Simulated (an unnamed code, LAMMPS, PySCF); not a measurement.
**Rock-salt LiF: properties by level of theory**

Reference values: lattice constant a 3.972 Å (measured, static lattice: zero-point anharmonic expansion removed, our sources range from 3.964 to 3.974; as tabulated in Mejia-Rodriguez and Trickey (2018), arXiv:1807.09216); bulk modulus 76.3 GPa (measured, 0 K value with the zero-point phonon effect removed; as tabulated in Mejia-Rodriguez and Trickey (2018), arXiv:1807.09216).

| level (code) | lattice constant a (Å) | bulk modulus B0 (GPa) |
|---|---|---|
| ionic model catlow1977 (shell model, LAMMPS) | 3.915 | 95.3 |
| BLYP (unnamed code) | [?] | [?] |
| PBEsol (unnamed code) | 4.007 | 72.1 |
| B3LYP (VWN-RPA form) (unnamed code) | 4.024 | 73.5 |
| HSE06 (unnamed code) | 4.011 | 73.6 |
| MP2 (PySCF) | 4.033 | [?] |

**Question.** What belongs in the gaps?

**Answer.** 
- BLYP (unnamed code), lattice constant a (Å): 4.083
- BLYP (unnamed code), bulk modulus B0 (GPa): 66.2
- MP2 (PySCF), bulk modulus B0 (GPa): 67.7

Differences from the reference values (errors of the level alone only where the reference is corrected to a static lattice):

| level | lattice constant a (%) | bulk modulus (%) |
|---|---|---|
| ionic model catlow1977 | -1.44 | +25 |
| BLYP | +2.79 | -13.2 |
| PBEsol | +0.88 | -5.5 |
| B3LYP (VWN-RPA form) | +1.31 | -3.7 |
| HSE06 | +0.98 | -3.5 |
| MP2 | +1.54 | -11.3 |

Nearest: lattice constant a, PBEsol or HSE06; bulk modulus, HSE06 or B3LYP (VWN-RPA form).

Empirical potentials (ionic model catlow1977) are fitted to chosen data: where that held the value shown, agreement is built in, and what lay outside the fit can be far off.

The unnamed code's density-functional and Hartree–Fock values are scalar-relativistic unless marked +SOC, with PAW data made under PBE.

Differences are worked out from the printed values.

The MP2 values are pieced together from several basis sets and k-meshes, with the Li 1s shell left out of the correlation. They are uncertain by at least 0.02 Å and 3 %, so their differences from the reference are not those of MP2 alone.

The computed numbers hold no vibrational or temperature effects.
